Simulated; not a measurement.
fcc Pd

Calculation: PBE (plane waves, PAW).

Numerical settings: plane-wave cutoff 500 eV, 3×3×3 k mesh, Fermi–Dirac smearing 0.1 eV, cell of 256 sites, scalar-relativistic PAW data made under PBE.

Cell: relaxed at this level.

- vacancy formation energy = 1.18 eV
- vacancy formation energy before relaxation = 1.31 eV

Measured, for comparison: vacancy formation energy 1.85 ± 0.2 eV (no zero-point or thermal correction, monovacancy; as tabulated in Mehl and Papaconstantopoulos (1996), arXiv:mtrl-th/9602003). Computed (rounded) less measured: vacancy formation energy -0.67 eV.

Note: energies are extrapolated to zero smearing, and mesh and cell size move such values by some hundredths of an eV or more.

The program is a code for electronic structure.
